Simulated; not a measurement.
# AlBH (doublet): one geometry, many settings at angle B1–Al2–H3 = 107.4°

Aim: run AlBH (doublet) at one geometry under a spread of methods and options, and see what each costs and gives.

Method: the settings change from run to run; program: unnamed code, Gaussian basis.

14 further runs of the same task are left out: 8 that didn't finish, 6 set aside as unsound or not needed.

## (1) The geometry

The geometry derives from a PBE0/def2-TZVP stationary point (not a proven minimum). One angle is set to the value named; bond lengths are kept.

3 atoms, charge 0, spin multiplicity 2.

Atoms are counted from 1 here; the program's logs count them from 0.

Bond lengths: B1–Al2 2.077 Å, Al2–H3 1.601 Å. Angles: B1–Al2–H3 107.4°.

## (2) CCSD(T) on ROHF/6-31++G**

File in.yaml:

```yaml
crystal:
  periodic: [false, false, false]
  atoms:
    - {symbol: B, position_ang: [0.000000, -0.360341, 1.467402]}
    - {symbol: Al, position_ang: [0.000000, 0.187706, -0.535633]}
    - {symbol: H, position_ang: [0.000000, -1.159748, -1.400753]}
basis:
  gaussian: {orbitals: "6-31++G**"}
magnetization: {spin_polarized: false, initial_magnetization: 1}
correlation: {method: ccsd_t, electrons: outside_noble_gas}
scf: {lower_state_search: off}
output: {forces: true}
```

Run with:

```bash
dft run in.yaml --threads 1 --pin off --events-out ev --progress --plain --max-ram 2393MiB
```

Standard output:

```text
Functional definition: HF
  name "HF"
  cite "Fock, Z. Phys. 61, 126 (1930) doi:10.1007/BF01340294"
  parent pbe
  exchange = exact_x
  correlation = 0
these checks for a lower state are left out or cut short: starts, cluster_reference, orbital_swaps, neighbouring_geometries, increment
401 factors; integrals over basis functions are off by at most 1.2e-3 eV
mean field evaluation 1: about -7263.6272 eV, gradient 7.5e0 eV
mean field evaluation 2: about -7263.6430 eV, gradient 7.5e0 eV
mean field evaluation 4: about -7264.3366 eV, gradient 1.5e0 eV
mean field evaluation 8: about -7264.3951 eV, gradient 3.5e-1 eV
mean field evaluation 16: about -7264.4020 eV, gradient 1.0e-6 eV
mean field evaluation 32: about -7264.6184 eV, gradient 8.1e-5 eV
mean field -7264.61841109 eV, -266.9698024724 hartree, gradient 9.5e-7 eV, S^2 0.750000; 1 other end points of the search recorded, 0 dependent functions left out
6 core orbitals not correlated: weight in the atoms' cores, before any rotation towards them, 1.000 or more for the frozen orbitals, at most 0.000 for the correlated occupied ones
reference -7264.61841109 eV, -266.9698024724 hartree; 4, 3 occupied and 38, 39 virtual orbitals, 401 factors
second order -2.96506325 eV of doubles, -0.06042394 eV of singles
cycle   1  -3.60460234 eV  change   -5.8e-1 eV  update   1.0e-1
cycle   2  -3.94179528 eV  change   -3.4e-1 eV  update   4.9e-2
cycle   3  -4.01107478 eV  change   -6.9e-2 eV  update   2.3e-2
cycle   4  -4.01524123 eV  change   -4.2e-3 eV  update   1.0e-2
cycle   5  -4.01960613 eV  change   -4.4e-3 eV  update   5.1e-3
cycle   6  -4.01753656 eV  change    2.1e-3 eV  update   2.9e-3
cycle   7  -4.01780335 eV  change   -2.7e-4 eV  update   1.8e-3
cycle   8  -4.01928553 eV  change   -1.5e-3 eV  update   1.1e-3
cycle   9  -4.01908548 eV  change    2.0e-4 eV  update   6.5e-4
cycle  10  -4.01905112 eV  change    3.4e-5 eV  update   3.8e-4
cycle  11  -4.01914275 eV  change   -9.2e-5 eV  update   2.5e-4
cycle  12  -4.01917931 eV  change   -3.7e-5 eV  update   1.6e-4
cycle  13  -4.01917581 eV  change    3.5e-6 eV  update   1.0e-4
cycle  14  -4.01906850 eV  change    1.1e-4 eV  update   6.2e-5
cycle  15  -4.01908452 eV  change   -1.6e-5 eV  update   3.0e-5
cycle  16  -4.01910714 eV  change   -2.3e-5 eV  update   1.6e-5
cycle  17  -4.01912026 eV  change   -1.3e-5 eV  update   8.8e-6
cycle  18  -4.01911856 eV  change    1.7e-6 eV  update   5.6e-6
cycle  19  -4.01911405 eV  change    4.5e-6 eV  update   3.2e-6
cycle  20  -4.01911322 eV  change    8.3e-7 eV  update   1.9e-6
cycle  21  -4.01911372 eV  change   -5.1e-7 eV  update   1.3e-6
cycle  22  -4.01911406 eV  change   -3.4e-7 eV  update   8.5e-7
cycle  23  -4.01911388 eV  change    1.8e-7 eV  update   5.3e-7
cycle  24  -4.01911367 eV  change    2.1e-7 eV  update   3.2e-7
cycle  25  -4.01911366 eV  change    1.4e-8 eV  update   2.1e-7
cycle  26  -4.01911371 eV  change   -4.7e-8 eV  update   1.3e-7
cycle  27  -4.01911363 eV  change    8.1e-8 eV  update   8.9e-8
cycle  28  -4.01911364 eV  change   -1.3e-8 eV  update   6.4e-8
perturbative correction -0.19136143 eV, -0.0070324027 hartree
the calculation of the forces begins
Total energy: -7268.82888615 eV, -267.1245345770 hartree
Atom 0 at     0.000000    -0.360341     1.467402 Å, force    -0.000000    -0.139293     1.149494 eV/Å
Atom 1 at     0.000000     0.187706    -0.535633 Å, force     0.000000     0.113208    -0.905775 eV/Å
Atom 2 at     0.000000    -1.159748    -1.400753 Å, force    -0.000000     0.026085    -0.243719 eV/Å
Dipole moment:    -0.000000     0.128376    -0.173538 e Å
Checks for a lower state left out: starts, cluster_reference, orbital_swaps, neighbouring_geometries, increment
```

Run time: 3 s. Hardware: 1 thread of Arm Neoverse V2, shared host.

From the report: correlation -4.2105 eV; T1 0.045; largest double amplitude 0.17.

## (3) MP2 on ROHF/6-31G

Changes to in.yaml since step 2:

```diff
@@ -7,6 +7,5 @@
 basis:
-  gaussian: {orbitals: "6-31++G**"}
+  gaussian: {orbitals: 6-31G}
 magnetization: {spin_polarized: false, initial_magnetization: 1}
-correlation: {method: ccsd_t, electrons: outside_noble_gas}
-scf: {lower_state_search: off}
+correlation: {method: mp2, electrons: all}
 output: {forces: true}
```

Launched as before.

Standard output:

```text
Functional definition: HF
  name "HF"
  cite "Fock, Z. Phys. 61, 126 (1930) doi:10.1007/BF01340294"
  parent pbe
  exchange = exact_x
  correlation = 0
296 factors; integrals over basis functions are off by at most 1.5e-4 eV
mean field evaluation 1: about -7262.5905 eV, gradient 9.4e0 eV
mean field evaluation 2: about -7262.6110 eV, gradient 9.4e0 eV
mean field evaluation 4: about -7263.6259 eV, gradient 1.8e0 eV
mean field evaluation 8: about -7263.6998 eV, gradient 4.6e-1 eV
mean field evaluation 16: about -7263.7140 eV, gradient 2.9e-6 eV
mean field evaluation 32: about -7263.9654 eV, gradient 5.3e-5 eV
mean field evaluation 64: about -7262.2553 eV, gradient 7.4e-3 eV
mean field evaluation 96: about -7259.0911 eV, gradient 1.1e1 eV
mean field evaluation 128: about -7263.9622 eV, gradient 2.7e-1 eV
mean field evaluation 160: about -7262.5904 eV, gradient 9.4e0 eV
mean field -7263.96544273 eV, -266.9458063276 hartree, gradient 2.2e-6 eV, S^2 0.750000; 14 other end points of the search recorded, 0 dependent functions left out
mean field evaluation 192: about -7263.6894 eV, gradient 7.2e-1 eV
unrestricted determinant -7264.94450742 eV, -266.9817862913 hartree, S^2 1.6451
reference -7263.96544273 eV, -266.9458063276 hartree; 10, 9 occupied and 14, 15 virtual orbitals, 296 factors
second order -2.04020495 eV of doubles, -0.02278723 eV of singles
the calculation of the forces begins
Total energy: -7266.02843491 eV, -267.0216198919 hartree
Atom 0 at     0.000000    -0.360341     1.467402 Å, force    -0.000000    -0.190309     1.438318 eV/Å
Atom 1 at     0.000000     0.187706    -0.535633 Å, force    -0.000000     0.509148    -0.931507 eV/Å
Atom 2 at     0.000000    -1.159748    -1.400753 Å, force     0.000000    -0.318839    -0.506810 eV/Å
Dipole moment:     0.000000     0.052399    -0.080170 e Å
```

Run time: 0.51 s. Hardware: 1 thread of Arm Neoverse V2, shared host.

## (4) NEVPT2(5,4)/6-31G

Changes to in.yaml since step 3:

```diff
@@ -7,5 +7,5 @@
 basis:
-  gaussian: {orbitals: 6-31G}
+  gaussian: {orbitals: 6-31G, fitting: {mean_field: def2-universal-jkfit}}
 magnetization: {spin_polarized: false, initial_magnetization: 1}
-correlation: {method: mp2, electrons: all}
+correlation: {method: sc_nevpt2, electrons: all, active_space: {window: {electrons: 5, orbitals: 4}, states: [{multiplicity: 2, weights: [1, 0.5, 0.5]}]}}
 output: {forces: true}
```

Same command.

Standard output:

```text
Functional definition: HF
  name "HF"
  cite "Fock, Z. Phys. 61, 126 (1930) doi:10.1007/BF01340294"
  parent pbe
  exchange = exact_x
  correlation = 0
221 factors; integrals over basis functions are off by at most 1.0e-1 eV
mean field evaluation 1: about -7262.6147 eV, gradient 9.4e0 eV
mean field evaluation 2: about -7263.3108 eV, gradient 7.9e0 eV
mean field evaluation 4: about -7263.6823 eV, gradient 9.4e-1 eV
mean field evaluation 8: about -7263.7138 eV, gradient 4.8e-5 eV
mean field evaluation 16: about -7263.9656 eV, gradient 2.5e-3 eV
mean field evaluation 32: about -7262.2535 eV, gradient 2.9e-1 eV
mean field evaluation 64: about -7263.7138 eV, gradient 7.6e-3 eV
mean field evaluation 96: about -7263.7138 eV, gradient 5.6e-7 eV
mean field -7263.96557557 eV, -266.9458112096 hartree, gradient 6.4e-6 eV, S^2 0.750000; 14 other end points of the search recorded, 0 dependent functions left out
reference -7263.96557557 eV, -266.9458112096 hartree; 10, 9 occupied and 14, 15 virtual orbitals, 221 factors
state -7265.01097808 eV, -266.9842290431 hartree
state -7264.05956536 eV, -266.9492652705 hartree
state -7263.18937226 eV, -266.9172862641 hartree
state -7265.01097808 eV, -266.9842290431 hartree; corrected -7266.42552786 eV, -267.0362127889 hartree
state -7264.05956536 eV, -266.9492652705 hartree; corrected -7265.57521774 eV, -267.0049644683 hartree
state -7263.18937226 eV, -266.9172862641 hartree; corrected -7264.71686441 eV, -266.9734205650 hartree
the calculation of the forces begins
Total energy: -7265.78578447 eV, -267.0127026528 hartree
Atom 0 at     0.000000    -0.360341     1.467402 Å, force    -0.000000    -0.233041     1.047077 eV/Å
Atom 1 at     0.000000     0.187706    -0.535633 Å, force     0.000000     0.580438    -0.744582 eV/Å
Atom 2 at     0.000000    -1.159748    -1.400753 Å, force    -0.000000    -0.347397    -0.302495 eV/Å
Dipole moment:    -0.000000     0.172532    -0.089613 e Å
```

Wall time 0.6 s (1 thread of Arm Neoverse V2, shared host).

From the report: 12 determinants; active occupations (of the averaged states) 1.99, 1.50, 0.78, 0.73.

## (5) NEVPT2(3,4)/6-31G

File in.yaml:

```yaml
crystal:
  periodic: [false, false, false]
  atoms:
    - {symbol: B, position_ang: [0.000000, -0.360341, 1.467402]}
    - {symbol: Al, position_ang: [0.000000, 0.187706, -0.535633]}
    - {symbol: H, position_ang: [0.000000, -1.159748, -1.400753]}
basis:
  gaussian: {orbitals: 6-31G}
magnetization: {spin_polarized: false, initial_magnetization: 1}
hamiltonian: {pseudopotentials: {relativity: scalar}}
correlation: {method: sc_nevpt2, electrons: valence, active_space: {window: {electrons: 3, orbitals: 4}}}
scf: {lower_state_search: off}
```

Launched as before.

Standard output:

```text
Functional definition: HF
  name "HF"
  cite "Fock, Z. Phys. 61, 126 (1930) doi:10.1007/BF01340294"
  parent pbe
  exchange = exact_x
  correlation = 0
these checks for a lower state are left out or cut short: stability, starts, cluster_reference, orbital_swaps, neighbouring_geometries, increment
296 factors; integrals over basis functions are off by at most 1.5e-4 eV
mean field evaluation 1: about -7273.5638 eV, gradient 9.4e0 eV
mean field evaluation 2: about -7273.5842 eV, gradient 9.4e0 eV
mean field evaluation 4: about -7274.5977 eV, gradient 1.8e0 eV
mean field evaluation 8: about -7274.6718 eV, gradient 4.6e-1 eV
mean field evaluation 16: about -7274.6859 eV, gradient 2.7e-6 eV
mean field -7274.68592618 eV, -267.3397768278 hartree, gradient 2.7e-6 eV, S^2 0.750000; 0 other end points of the search recorded, 0 dependent functions left out
reference -7274.68592618 eV, -267.3397768278 hartree; 10, 9 occupied and 14, 15 virtual orbitals, 296 factors
state -7276.19886920 eV, -267.3953764585 hartree
state -7276.19886920 eV, -267.3953764585 hartree; corrected -7277.53859710 eV, -267.4446105505 hartree
Total energy: -7277.53859710 eV, -267.4446105505 hartree
Relativity: scalar
Checks for a lower state left out: stability, starts, cluster_reference, orbital_swaps, neighbouring_geometries, increment
```

Run time: 0.27 s. Hardware: 1 thread of Arm Neoverse V2, shared host.

From the report: 12 determinants; active occupations 1.68, 0.98, 0.31, 0.03.

## (6) NEVPT4(SD)(3,7)/6-31G

File in.yaml:

```yaml
crystal:
  periodic: [false, false, false]
  atoms:
    - {symbol: B, position_ang: [0.000000, -0.360341, 1.467402]}
    - {symbol: Al, position_ang: [0.000000, 0.187706, -0.535633]}
    - {symbol: H, position_ang: [0.000000, -1.159748, -1.400753]}
basis:
  gaussian: {orbitals: 6-31G}
magnetization: {spin_polarized: false, initial_magnetization: 1}
correlation: {method: fic_nevpt4_sd, electrons: valence, active_space: {window: {electrons: 3, orbitals: 7}}}
scf: {lower_state_search: light}
```

Same command.

Standard output:

```text
Functional definition: HF
  name "HF"
  cite "Fock, Z. Phys. 61, 126 (1930) doi:10.1007/BF01340294"
  parent pbe
  exchange = exact_x
  correlation = 0
296 factors; integrals over basis functions are off by at most 1.5e-4 eV
mean field evaluation 1: about -7262.5905 eV, gradient 9.4e0 eV
mean field evaluation 2: about -7262.6110 eV, gradient 9.4e0 eV
mean field evaluation 4: about -7263.6259 eV, gradient 1.8e0 eV
mean field evaluation 8: about -7263.6998 eV, gradient 4.6e-1 eV
mean field evaluation 16: about -7263.7140 eV, gradient 2.9e-6 eV
mean field evaluation 32: about -7263.9654 eV, gradient 5.3e-5 eV
mean field evaluation 64: about -7262.2553 eV, gradient 7.4e-3 eV
mean field evaluation 96: about -7259.0911 eV, gradient 1.1e1 eV
mean field evaluation 128: about -7263.9622 eV, gradient 2.7e-1 eV
mean field evaluation 160: about -7262.5904 eV, gradient 9.4e0 eV
mean field -7263.96544273 eV, -266.9458063276 hartree, gradient 2.2e-6 eV, S^2 0.750000; 14 other end points of the search recorded, 0 dependent functions left out
reference -7263.96544273 eV, -266.9458063276 hartree; 10, 9 occupied and 14, 15 virtual orbitals, 296 factors
state -7265.38369401 eV, -266.9979261011 hartree
state -7265.38369401 eV, -266.9979261011 hartree; corrected -7267.10810763 eV, -267.0612971327 hartree
Total energy: -7267.10810763 eV, -267.0612971327 hartree
```

Wall time 1.6 s (1 thread of Arm Neoverse V2, shared host).

From the report: 72 determinants; active occupations 1.68, 0.97, 0.30, 0.03, 0.01, 0.00, 0.00.

## (7) MRCISD+Q(3,4)/6-31G*

File in.yaml:

```yaml
crystal:
  periodic: [false, false, false]
  atoms:
    - {symbol: B, position_ang: [0.000000, -0.360341, 1.467402]}
    - {symbol: Al, position_ang: [0.000000, 0.187706, -0.535633]}
    - {symbol: H, position_ang: [0.000000, -1.159748, -1.400753]}
basis:
  gaussian: {orbitals: "6-31G*"}
magnetization: {spin_polarized: false, initial_magnetization: 1}
correlation: {method: fic_mrcisd_q, electrons: valence, active_space: {window: {electrons: 3, orbitals: 4}}}
```

Same command.

Standard output:

```text
Functional definition: HF
  name "HF"
  cite "Fock, Z. Phys. 61, 126 (1930) doi:10.1007/BF01340294"
  parent pbe
  exchange = exact_x
  correlation = 0
336 factors; integrals over basis functions are off by at most 1.2e-3 eV
mean field evaluation 1: about -7263.1315 eV, gradient 9.7e0 eV
mean field evaluation 2: about -7263.1423 eV, gradient 9.7e0 eV
mean field evaluation 4: about -7264.1838 eV, gradient 2.0e0 eV
mean field evaluation 8: about -7264.2538 eV, gradient 4.1e-1 eV
mean field evaluation 16: about -7264.2637 eV, gradient 1.6e-6 eV
mean field evaluation 32: about -7264.5097 eV, gradient 8.2e-5 eV
mean field evaluation 64: about -7262.7793 eV, gradient 5.3e-3 eV
mean field evaluation 96: about -7264.3544 eV, gradient 2.4e0 eV
mean field evaluation 128: about -7264.2637 eV, gradient 1.0e-6 eV
mean field evaluation 160: about -7264.2253 eV, gradient 8.8e-1 eV
mean field -7264.50972059 eV, -266.9658081700 hartree, gradient 1.1e-6 eV, S^2 0.750000; 14 other end points of the search recorded, 0 dependent functions left out
reference -7264.50972059 eV, -266.9658081700 hartree; 10, 9 occupied and 26, 27 virtual orbitals, 336 factors
state -7265.80155910 eV, -267.0132823598 hartree
contracted CI cycle   1: correlation 0.00000000 eV, 0.0000000000 hartree, residual 1.08e1 eV
contracted CI cycle   2: correlation -2.54469913 eV, -0.0935159683 hartree, residual 2.21e0 eV
contracted CI cycle   3: correlation -2.67515491 eV, -0.0983101296 hartree, residual 8.15e-1 eV
contracted CI cycle   4: correlation -2.69378321 eV, -0.0989947071 hartree, residual 3.40e-1 eV
contracted CI cycle   5: correlation -2.69712054 eV, -0.0991173515 hartree, residual 1.47e-1 eV
contracted CI cycle   6: correlation -2.69783313 eV, -0.0991435388 hartree, residual 6.95e-2 eV
contracted CI cycle   7: correlation -2.69797648 eV, -0.0991488070 hartree, residual 3.13e-2 eV
contracted CI cycle   8: correlation -2.69800520 eV, -0.0991498622 hartree, residual 1.46e-2 eV
contracted CI cycle   9: correlation -2.69801176 eV, -0.0991501034 hartree, residual 6.89e-3 eV
contracted CI cycle  10: correlation -2.69801332 eV, -0.0991501608 hartree, residual 3.32e-3 eV
contracted CI cycle  11: correlation -2.69801371 eV, -0.0991501749 hartree, residual 1.69e-3 eV
contracted CI cycle  12: correlation -2.69801381 eV, -0.0991501787 hartree, residual 8.69e-4 eV
state -7265.80155910 eV, -267.0132823598 hartree; corrected -7268.73286408 eV, -267.1210058307 hartree
Total energy: -7268.73286408 eV, -267.1210058307 hartree
```

It took 2.1 s on 1 thread of Arm Neoverse V2, shared host.

From the report: 12 determinants; active occupations 1.68, 0.98, 0.32, 0.03.

## (8) NEVPT2(5,4)/STO-3G

File in.yaml:

```yaml
crystal:
  periodic: [false, false, false]
  atoms:
    - {symbol: B, position_ang: [0.000000, -0.360341, 1.467402]}
    - {symbol: Al, position_ang: [0.000000, 0.187706, -0.535633]}
    - {symbol: H, position_ang: [0.000000, -1.159748, -1.400753]}
basis:
  gaussian: {orbitals: STO-3G}
magnetization: {spin_polarized: false, initial_magnetization: 1}
correlation: {method: sc_nevpt2, electrons: valence, active_space: {window: {electrons: 5, orbitals: 4}}}
accuracy: high
scf: {lower_state_search: light}
output: {forces: true}
```

Launched as before.

Standard output:

```text
Functional definition: HF
  name "HF"
  cite "Fock, Z. Phys. 61, 126 (1930) doi:10.1007/BF01340294"
  parent pbe
  exchange = exact_x
  correlation = 0
245 factors; integrals over basis functions are off by at most 5.2e-9 eV
mean field evaluation 1: about -7174.1771 eV, gradient 9.9e0 eV
mean field evaluation 2: about -7174.1892 eV, gradient 9.8e0 eV
mean field evaluation 4: about -7174.8764 eV, gradient 9.4e-1 eV
mean field evaluation 8: about -7174.9619 eV, gradient 2.3e-1 eV
mean field evaluation 16: about -7174.9654 eV, gradient 2.7e-6 eV
mean field evaluation 32: about -7167.7036 eV, gradient 5.7e0 eV
mean field evaluation 64: about -7175.0269 eV, gradient 5.2e-9 eV
mean field evaluation 96: about -7169.6122 eV, gradient 5.8e0 eV
mean field -7175.02688866 eV, -263.6773747504 hartree, gradient 1.8e-8 eV, S^2 0.750000; 10 other end points of the search recorded, 0 dependent functions left out
reference -7175.02688866 eV, -263.6773747504 hartree; 10, 9 occupied and 5, 6 virtual orbitals, 245 factors
state -7176.38924643 eV, -263.7274404751 hartree
state -7176.38924643 eV, -263.7274404751 hartree; corrected -7177.21252121 eV, -263.7576952653 hartree
state -7175.51776846 eV, -263.6954142502 hartree
state -7175.51776846 eV, -263.6954142502 hartree; corrected -7176.65916665 eV, -263.7373598601 hartree
state -7176.38924643 eV, -263.7274404751 hartree; corrected -7177.21252121 eV, -263.7576952653 hartree
the calculation of the forces begins
Total energy: -7177.21252121 eV, -263.7576952653 hartree
Atom 0 at     0.000000    -0.360341     1.467402 Å, force    -0.000000     0.374325    -0.346228 eV/Å
Atom 1 at     0.000000     0.187706    -0.535633 Å, force     0.000000    -1.848942    -0.184910 eV/Å
Atom 2 at     0.000000    -1.159748    -1.400753 Å, force     0.000000     1.474617     0.531138 eV/Å
Dipole moment:     0.000000     0.361806    -0.168247 e Å
```

Wall time 0.57 s (1 thread of Arm Neoverse V2, shared host).

From the report: 24 determinants; active occupations 1.99, 1.73, 0.99, 0.29.

## (9) NEVPT2(5,6)/def2-mTZVP

File in.yaml:

```yaml
crystal:
  periodic: [false, false, false]
  atoms:
    - {symbol: B, position_ang: [0.000000, -0.360341, 1.467402]}
    - {symbol: Al, position_ang: [0.000000, 0.187706, -0.535633]}
    - {symbol: H, position_ang: [0.000000, -1.159748, -1.400753]}
basis:
  gaussian: {orbitals: def2-mTZVP}
magnetization: {spin_polarized: false, initial_magnetization: 1}
correlation: {method: sc_nevpt2, electrons: outside_noble_gas, active_space: {window: {electrons: 5, orbitals: 6}}}
scf: {lower_state_search: off}
output: {forces: true}
```

Launched as before.

Standard output:

```text
Functional definition: HF
  name "HF"
  cite "Fock, Z. Phys. 61, 126 (1930) doi:10.1007/BF01340294"
  parent pbe
  exchange = exact_x
  correlation = 0
these checks for a lower state are left out or cut short: stability, starts, cluster_reference, orbital_swaps, neighbouring_geometries, increment
402 factors; integrals over basis functions are off by at most 9.8e-4 eV
mean field evaluation 1: about -7264.1082 eV, gradient 7.7e0 eV
mean field evaluation 2: about -7264.1115 eV, gradient 7.7e0 eV
mean field evaluation 4: about -7264.7889 eV, gradient 1.5e0 eV
mean field evaluation 8: about -7264.8560 eV, gradient 2.0e-1 eV
mean field -7264.85842025 eV, -266.9786226465 hartree, gradient 2.1e-6 eV, S^2 0.750000; 0 other end points of the search recorded, 0 dependent functions left out
reference -7264.85842025 eV, -266.9786226465 hartree; 10, 9 occupied and 34, 35 virtual orbitals, 402 factors
state -7266.88359925 eV, -267.0530466019 hartree
state -7266.88359925 eV, -267.0530466019 hartree; corrected -7268.56465888 eV, -267.1148244037 hartree
the calculation of the forces begins
Total energy: -7268.56465888 eV, -267.1148244037 hartree
Atom 0 at     0.000000    -0.360341     1.467402 Å, force    -0.000000    -0.034485     0.379944 eV/Å
Atom 1 at     0.000000     0.187706    -0.535633 Å, force     0.000000     0.057745    -0.261739 eV/Å
Atom 2 at     0.000000    -1.159748    -1.400753 Å, force    -0.000000    -0.023260    -0.118205 eV/Å
Dipole moment:     0.000000     0.293180    -0.172716 e Å
Checks for a lower state left out: stability, starts, cluster_reference, orbital_swaps, neighbouring_geometries, increment
```

Run time: 0.84 s. Hardware: 1 thread of Arm Neoverse V2, shared host.

From the report: 148 determinants; active occupations 1.96, 1.70, 0.98, 0.27, 0.05, 0.04.

(Continued in part 2 of 2.)
